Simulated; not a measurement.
fcc Ir was calculated with LDA (PAW).

Numerical settings: plane-wave cutoff 520 eV, 30×30×30 k mesh, Fermi–Dirac smearing of 0.079 eV (set automatically), no spin polarisation, scalar-relativistic PAW data made under PBE.

Computed at the level's own relaxed cell.

Elastic tensor (GPa, Voigt notation, ions relaxed):

```
  671.8   271.7   271.7     0.0     0.0     0.0
  271.7   671.8   271.7     0.0     0.0     0.0
  271.7   271.7   671.8     0.0     0.0     0.0
    0.0     0.0     0.0   292.1     0.0     0.0
    0.0     0.0     0.0     0.0   292.1     0.0
    0.0     0.0     0.0     0.0     0.0   292.1
```

Question: Work out the Voigt, Reuss and Hill averages of the bulk and shear moduli, Young's modulus and Poisson's ratio from the printed constants.

Answer: K_V = [C11 + C22 + C33 + 2(C12 + C13 + C23)]/9 = [2015.4 + 2 × 815.1]/9 = 405.1 GPa. G_V = [2015.4 − 815.1 + 3 × 876.3]/15 = 255.3 GPa. From the compliances S = C⁻¹, K_R = 405.1 and G_R = 246.7 GPa. Hill means: K = 405.1, G = 251.0 GPa. E = 9KG/(3K + G) = 624 GPa, ν = (3K − 2G)/(6K + 2G) = 0.24, K/G = 1.61.

Measured, for comparison: elastic constant C11 590 GPa, elastic constant C12 249 GPa, elastic constant C44 262 GPa (temperature not stated, not corrected to a static lattice; as tabulated in Mehl and Papaconstantopoulos (1996), arXiv:mtrl-th/9602003). Computed less measured: elastic constant C11 +14 %, elastic constant C12 +9 %, elastic constant C44 +11 %.

Spin–orbit coupling is not included.

Static lattice: no zero-point or thermal effects.
